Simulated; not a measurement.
Mg: computed property card

Mg:
```xyz
2
Lattice="3.1466 0.0000 0.0000 -1.5733 2.7250 0.0000 0.0000 0.0000 5.0380" Properties=species:S:1:pos:R:3 pbc="T T T"
Mg     0.0000     1.8167     1.2595
Mg     1.5733     0.9083     3.7785
```

Space group P6_3/mmc (No. 194), hcp (Mg type); conventional cell a = 3.147 Å, b = 3.147 Å, c = 5.038 Å, α = 90.00°, β = 90.00°, γ = 120.00°.

Method: plane-wave PAW LDA. The cell and atoms are relaxed at this level. Other levels are named where they apply.

### Cell and energy

```yaml
volume_per_atom: 21.60 Å³
density: 1.87 g/cm³
```

### Electronic structure

```yaml
electronic_character: metallic (no gap)
Density of states at the Fermi level: 0.40 states/eV per atom (mean over ±0.08 eV)
```

### Mechanics

```yaml
Bulk modulus (Birch–Murnaghan fit): 39.6 GPa
Pressure derivative B′: 4.1
Elastic constants (relaxed ions, GPa): C11 = 66.8, C12 = 27.9, C13 = 23.5, C33 = 75.7, C44 = 20.2
mechanical_stability: stable (all eigenvalues of C positive)
hill_bulk_and_shear_moduli: 39.9 and 20.9 GPa
Young's modulus: 53.3 GPa
Poisson's ratio: 0.28
debye_temperature_from_the_elastic_constants: 398 K
```

### Phonons

```yaml
highest_zone_centre_frequency: 262 cm^-1
zone_centre_stability: no imaginary mode at Γ
```

Measured values beside these (the calculation is for a static lattice, so differences also hold thermal and zero-point effects unless the basis says static lattice):

| quantity | measured | LDA | basis and source |
|---|---|---|---|
| V (Å³/atom) | 22.65 | 21.60 | static lattice; 0 K; as given in K. Lejaeghere, V. Van Speybroeck, G. Van Oost et al., Critical reviews in solid state and materials sciences (2013), arXiv:1204.2733 |
| B₀ (GPa) | 38.6 | 39.6 | static lattice; 0 K; as given in K. Lejaeghere, V. Van Speybroeck, G. Van Oost et al., Critical reviews in solid state and materials sciences (2013), arXiv:1204.2733 |
| C11 (GPa) | 63.5 | 66.8 | 0 K or low temperature; 0 K; extrapolated to 0 K; zero-point effects included; as given in arXiv:2305.03577 |
| C12 (GPa) | 25.9 | 27.9 | 0 K or low temperature; 0 K; extrapolated to 0 K; zero-point effects included; as given in arXiv:2305.03577 |
| C13 (GPa) | 21.7 | 23.5 | 0 K or low temperature; 0 K; extrapolated to 0 K; zero-point effects included; as given in arXiv:2305.03577 |
| C33 (GPa) | 66.5 | 75.7 | 0 K or low temperature; 0 K; extrapolated to 0 K; zero-point effects included; as given in arXiv:2305.03577 |
| C44 (GPa) | 18.4 | 20.2 | 0 K or low temperature; 0 K; extrapolated to 0 K; zero-point effects included; as given in arXiv:2305.03577 |

Symmetry was held in the LDA relaxation. As this level gives no gap, shear constants depend on the k-mesh and smearing (Fermi–Dirac, 0.1 eV here). As this level gives no gap, phonon frequencies hold no LO–TO term and depend on the k-mesh and smearing (Fermi–Dirac, 0.1 eV here). Axis ratios of metals converge slowly with the k-mesh, so a and c are less sure than the volume. On the denser mesh and wider smearing of the elastic run this cell carries a stress of 0.5 GPa.

Potentials: the earlier of the program's two PAW sets. The files were generated under PBE; for other functionals the program regenerates the frozen cores, and for LDA and PBEsol the local potential too.
